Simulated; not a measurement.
Results of PBEsol (plane waves, PAW) for rock-salt RbI.

Total energies, extrapolated to zero smearing (they compare only within this program, potentials and cutoff):

```json
[
 {"system": "rock-salt RbI, relaxed", "energy (eV/atom)": "-5326.1244"},
 {"system": "bcc Rb", "energy (eV/atom)": "-3216.9923"},
 {"system": "solid iodine", "energy (eV/atom)": "-7432.2896"}
]
```

Task: Work out the enthalpy of formation per atom.

Result: ΔH_f ≈ ΔE = -5326.1244 − [1 × (-3216.9923) + 1 × (-7432.2896)]/2 = -1.483 eV/atom (0 K, no vibrations). The reference value is -1.719 ± 0.03 eV/atom (measured, 298 K, copied from a table, unchecked, no zero-point or thermal correction; as tabulated in Wang et al. (2021), doi:10.1038/s41598-021-94550-5), a difference of +0.236 eV/atom.

Spin–orbit coupling is left out; its size isn't shown.

The PAW data were made under PBE.
